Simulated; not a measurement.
# PH₂O (doublet): wave-function methods side by side, cc-pVDZ

Aim: climb from Hartree-Fock through coupled cluster and multireference methods for PH₂O (doublet) at one geometry and basis, and see what each rung misses.

The runs use an electronic-structure code, Gaussian basis; cc-pVDZ, core rule «outside noble gas», up to 6 orbitals frozen.

To be run: UHF; CCSD(T) on ROHF; CCSD(T) on UHF; BCCD(T) on ROHF; CISD; CCSDT(Q) on ROHF; CCSDT(Q) on UHF; CASSCF and MRCISD+Q, 13 electrons in 10 orbitals; CASSCF and NEVPT4(SD), 13 electrons in 10 orbitals; CASSCF and NEVPT2, 13 electrons in 10 orbitals.

27 further runs of the same task are left out: 4 for a known fault of the program, 11 that didn't finish, 12 set aside as unsound or not needed.

### 1 The geometry

The geometry is a PBE0/def2-TZVP stationary point (not a proven minimum).

4 atoms, charge 0, spin multiplicity 2.

Atoms are counted from 1 here; the program's logs count them from 0.

Bond lengths: O1–P2 1.488 Å, P2–H3 1.397 Å, P2–H4 1.397 Å. Angles: O1–P2–H3 123.4°, O1–P2–H4 123.4°, H3–P2–H4 113.3°.

In the tables R marks a restricted open-shell determinant and U an unrestricted one; 'valence' is the active space of 13 electrons in 10 orbitals; energies count from the table's Hartree-Fock row.

### 2 UHF

File in.yaml:

```yaml
crystal:
  periodic: [false, false, false]
  atoms:
    - {symbol: O, position_ang: [0.000000, 0.000000, 1.033778]}
    - {symbol: P, position_ang: [0.000000, 0.000000, -0.454425]}
    - {symbol: H, position_ang: [0.000000, -1.166853, -1.222577]}
    - {symbol: H, position_ang: [0.000000, 1.166853, -1.222577]}
basis:
  gaussian: {orbitals: cc-pVDZ}
magnetization: {spin_polarized: true, initial_magnetization: 1}
hamiltonian: {xc: hf}
output: {orbitals: {seedname: orbitals}}
```

On the command line:

```
$ dft run in.yaml --threads 1 --pin off --events-out ev --progress --plain --max-ram 2393MiB
```

The program printed:

```text
Functional definition: HF
  name "HF"
  cite "Fock, Z. Phys. 61, 126 (1930) doi:10.1007/BF01340294"
  parent pbe
  exchange = exact_x
  correlation = 0
404 factors; integrals over basis functions are off by at most 1.3e-3 eV
mean field evaluation 1: about -11335.5991 eV, gradient 2.6e1 eV
mean field evaluation 2: about -11335.6331 eV, gradient 2.6e1 eV
mean field evaluation 4: about -11338.6796 eV, gradient 1.9e0 eV
mean field evaluation 8: about -11338.7248 eV, gradient 3.7e-1 eV
mean field evaluation 16: about -11338.7310 eV, gradient 1.8e-5 eV
mean field -11338.73100200 eV, -416.6906786555 hartree, gradient 1.8e-5 eV, S^2 0.773676; 1 other end points of the search recorded, 0 dependent functions left out
reference -11338.73100200 eV, -416.6906786555 hartree; 13, 12 occupied and 29, 30 virtual orbitals, 404 factors
Total energy: -11338.73100200 eV, -416.6906786555 hartree
```

It took 4.7 s on 1 thread of Intel Xeon at 2.50GHz, shared host.

From the report: ⟨S²⟩ of the determinant 0.774 (pure doublet: 0.75).

### 3 CCSD(T) on ROHF

in.yaml, as its differences from that of step 2:

```diff
@@ -9,4 +9,4 @@
   gaussian: {orbitals: cc-pVDZ}
-magnetization: {spin_polarized: true, initial_magnetization: 1}
-hamiltonian: {xc: hf}
-output: {orbitals: {seedname: orbitals}}
+magnetization: {spin_polarized: false, initial_magnetization: 1}
+correlation: {method: ccsd_t, electrons: outside_noble_gas}
+output: {forces: true}
```

The command is unchanged.

The program printed (excerpt; [...] marks lines left out):

```text
Functional definition: HF
  name "HF"
  cite "Fock, Z. Phys. 61, 126 (1930) doi:10.1007/BF01340294"
  parent pbe
[...]
404 factors; integrals over basis functions are off by at most 1.3e-3 eV
[...]
mean field -11338.53598010 eV, -416.6835117331 hartree, gradient 2.2e-6 eV, S^2 0.750000; 1 other end points of the search recorded, 0 dependent functions left out
[...]
determinant -11338.53598010 eV, -416.6835117331 hartree, with singles and doubles -11347.50318020 eV, -417.0130502586 hartree
determinant -11335.26405873 eV, -416.5632708403 hartree, with singles and doubles -11343.48237100 eV, -416.8652882459 hartree
6 core orbitals not correlated: weight in the atoms' cores, before any rotation towards them, 1.000 or more for the frozen orbitals, at most 0.000 for the correlated occupied ones
reference -11338.53598010 eV, -416.6835117331 hartree; 7, 6 occupied and 29, 30 virtual orbitals, 404 factors
second order -8.41891787 eV of doubles, -0.09941915 eV of singles
cycle   1  -8.96748145 eV  change   -2.8e-4 eV  update   1.4e-3
[...]
cycle   8  -8.96773688 eV  change    3.6e-6 eV  update   1.3e-6
perturbative correction -0.27091006 eV, -0.0099557610 hartree
[...]
Total energy: -11347.77462704 eV, -417.0230257458 hartree
Atom 0 at     0.000000     0.000000     1.033778 Å, force    -0.000000    -0.000000     2.793956 eV/Å
Atom 1 at     0.000000     0.000000    -0.454425 Å, force     0.000000     0.000000    -2.345352 eV/Å
Atom 2 at     0.000000    -1.166853    -1.222577 Å, force     0.000000    -0.112492    -0.224302 eV/Å
Atom 3 at     0.000000     1.166853    -1.222577 Å, force    -0.000000     0.112492    -0.224302 eV/Å
Dipole moment:    -0.000000    -0.000000    -0.652181 e Å
```

Run time: 21 s. Hardware: 1 thread of Intel Xeon at 2.50GHz, shared host.

From the report: correlation -9.2386 eV; T1 0.025; largest double amplitude 0.04.

### 4 CCSD(T) on UHF

in.yaml, as its differences from that of step 3:

```diff
@@ -9,3 +9,3 @@
   gaussian: {orbitals: cc-pVDZ}
-magnetization: {spin_polarized: false, initial_magnetization: 1}
+magnetization: {spin_polarized: true, initial_magnetization: 1}
 correlation: {method: ccsd_t, electrons: outside_noble_gas}
```

Same command.

The program printed (excerpt; [...] marks lines left out):

```text
Functional definition: HF
  name "HF"
  cite "Fock, Z. Phys. 61, 126 (1930) doi:10.1007/BF01340294"
  parent pbe
[...]
404 factors; integrals over basis functions are off by at most 1.3e-3 eV
[...]
mean field -11338.73100200 eV, -416.6906786555 hartree, gradient 4.5e-6 eV, S^2 0.773676; 1 other end points of the search recorded, 0 dependent functions left out
determinant -11338.73100200 eV, -416.6906786555 hartree, with singles and doubles -11347.51281517 eV, -417.0134043370 hartree
determinant -11335.37244905 eV, -416.5672541110 hartree, with singles and doubles -11343.48421381 eV, -416.8653559676 hartree
6 core orbitals not correlated: weight in the atoms' cores, before any rotation towards them, 1.000 or more for the frozen orbitals, at most 0.000 for the correlated occupied ones
reference -11338.73100200 eV, -416.6906786555 hartree; 7, 6 occupied and 29, 30 virtual orbitals, 404 factors
second order -8.24348627 eV of doubles, -0.00000000 eV of singles
cycle   1  -8.78201695 eV  change   -2.0e-4 eV  update   6.3e-4
[...]
cycle   8  -8.78207472 eV  change    4.7e-6 eV  update   9.3e-7
perturbative correction -0.25817141 eV, -0.0094876242 hartree
[...]
Total energy: -11347.77124812 eV, -417.0229015729 hartree
Atom 0 at     0.000000     0.000000     1.033778 Å, force    -0.000000    -0.000000     2.775220 eV/Å
Atom 1 at     0.000000     0.000000    -0.454425 Å, force     0.000000    -0.000000    -2.325940 eV/Å
Atom 2 at     0.000000    -1.166853    -1.222577 Å, force     0.000000    -0.110784    -0.224640 eV/Å
Atom 3 at     0.000000     1.166853    -1.222577 Å, force    -0.000000     0.110784    -0.224640 eV/Å
Dipole moment:    -0.000000    -0.000000    -0.654228 e Å
```

Wall time 11 s (1 thread of Intel Xeon at 2.50GHz, shared host).

From the report: ⟨S²⟩ of the determinant 0.774 (pure doublet: 0.75); correlation -9.0402 eV; T1 0.018; largest double amplitude 0.04.

### 5 BCCD(T) on ROHF

in.yaml, as its differences from that of step 4:

```diff
@@ -9,4 +9,3 @@
   gaussian: {orbitals: cc-pVDZ}
-magnetization: {spin_polarized: true, initial_magnetization: 1}
-correlation: {method: ccsd_t, electrons: outside_noble_gas}
-output: {forces: true}
+magnetization: {spin_polarized: false, initial_magnetization: 1}
+correlation: {method: bccd_t, electrons: outside_noble_gas}
```

The command is unchanged.

The program printed (excerpt; [...] marks lines left out):

```text
Functional definition: HF
  name "HF"
  cite "Fock, Z. Phys. 61, 126 (1930) doi:10.1007/BF01340294"
  parent pbe
[...]
404 factors; integrals over basis functions are off by at most 1.3e-3 eV
[...]
mean field -11338.53598010 eV, -416.6835117331 hartree, gradient 2.2e-6 eV, S^2 0.750000; 1 other end points of the search recorded, 0 dependent functions left out
[...]
determinant -11338.53598010 eV, -416.6835117331 hartree, with singles and doubles -11347.50318020 eV, -417.0130502586 hartree
determinant -11335.26405873 eV, -416.5632708403 hartree, with singles and doubles -11343.48237100 eV, -416.8652882459 hartree
6 core orbitals not correlated: weight in the atoms' cores, before any rotation towards them, 1.000 or more for the frozen orbitals, at most 0.000 for the correlated occupied ones
reference -11338.53598010 eV, -416.6835117331 hartree; 7, 6 occupied and 29, 30 virtual orbitals, 404 factors
second order -8.41891787 eV of doubles, -0.09941915 eV of singles
cycle   1  -8.94279947 eV  change    2.4e-2 eV  update   1.9e-2
[...]
cycle   9  -8.94723009 eV  change   -3.5e-6 eV  update   1.1e-5
perturbative correction -0.29059136 eV, -0.0106790355 hartree
Total energy: -11347.77380156 eV, -417.0229954098 hartree
```

Wall time 6.5 s (1 thread of Intel Xeon at 2.50GHz, shared host).

From the report: correlation -9.2378 eV; largest double amplitude 0.04.

### 6 CISD

in.yaml, as its differences from that of step 5:

```diff
@@ -10,2 +10,2 @@
 magnetization: {spin_polarized: false, initial_magnetization: 1}
-correlation: {method: bccd_t, electrons: outside_noble_gas}
+correlation: {active_space: {ras: {orbitals: [6, 1, 29], electrons: 13, max_holes: 2, max_particles: 2}, fixed_orbitals: true}}
```

The command is unchanged.

The program printed:

```text
Functional definition: HF
  name "HF"
  cite "Fock, Z. Phys. 61, 126 (1930) doi:10.1007/BF01340294"
  parent pbe
  exchange = exact_x
  correlation = 0
404 factors; integrals over basis functions are off by at most 1.3e-3 eV
mean field evaluation 1: about -11335.4562 eV, gradient 3.7e1 eV
mean field evaluation 2: about -11335.4893 eV, gradient 3.7e1 eV
mean field evaluation 4: about -11338.5073 eV, gradient 2.9e0 eV
mean field evaluation 8: about -11338.5356 eV, gradient 1.8e-1 eV
mean field -11338.53598010 eV, -416.6835117331 hartree, gradient 2.2e-6 eV, S^2 0.750000; 0 other end points of the search recorded, 0 dependent functions left out
reference -11338.53598010 eV, -416.6835117331 hartree; 13, 12 occupied and 29, 30 virtual orbitals, 404 factors
state -11346.76466861 eV, -416.9859104582 hartree
Total energy: -11346.76466861 eV, -416.9859104582 hartree
```

Wall time 9 s (1 thread of Intel Xeon at 2.50GHz, shared host).

From the report: 20,971 determinants.

### 7 CCSDT(Q) on ROHF

in.yaml, as its differences from that of step 6:

```diff
@@ -10,2 +10,2 @@
 magnetization: {spin_polarized: false, initial_magnetization: 1}
-correlation: {active_space: {ras: {orbitals: [6, 1, 29], electrons: 13, max_holes: 2, max_particles: 2}, fixed_orbitals: true}}
+correlation: {method: ccsdt_q, electrons: outside_noble_gas}
```

Same command.

The program printed (excerpt; [...] marks lines left out):

```text
Functional definition: HF
  name "HF"
  cite "Fock, Z. Phys. 61, 126 (1930) doi:10.1007/BF01340294"
  parent pbe
[...]
749 factors; integrals over basis functions are off by at most 1.7e-7 eV
[...]
mean field -11338.53608440 eV, -416.6835155660 hartree, gradient 2.2e-6 eV, S^2 0.750000; 1 other end points of the search recorded, 0 dependent functions left out
[...]
determinant -11338.53608440 eV, -416.6835155660 hartree, with singles and doubles -11347.50326965 eV, -417.0130535455 hartree
determinant -11335.26415381 eV, -416.5632743344 hartree, with singles and doubles -11343.48247240 eV, -416.8652919722 hartree
6 core orbitals not correlated: weight in the atoms' cores, before any rotation towards them, 1.000 or more for the frozen orbitals, at most 0.000 for the correlated occupied ones
reference -11338.53608440 eV, -416.6835155660 hartree; 7, 6 occupied and 29, 30 virtual orbitals, 749 factors
second order -8.41893833 eV of doubles, -0.09941918 eV of singles
cycle   1  -8.57274570 eV  change   -5.1e-2 eV  update   1.1e-1
[...]
cycle  16  -9.25667549 eV  change   -2.5e-7 eV  update   1.3e-6
perturbative correction -0.02755431 eV, -0.0010126021 hartree
Total energy: -11347.82031420 eV, -417.0247047179 hartree
```

It took 52 s on 1 thread of Intel Xeon at 2.50GHz, shared host; peak memory 0.39 GiB.

From the report: correlation -9.2842 eV; T1 0.024; largest double amplitude 0.04.

(Part 1 of 2 ends here.)
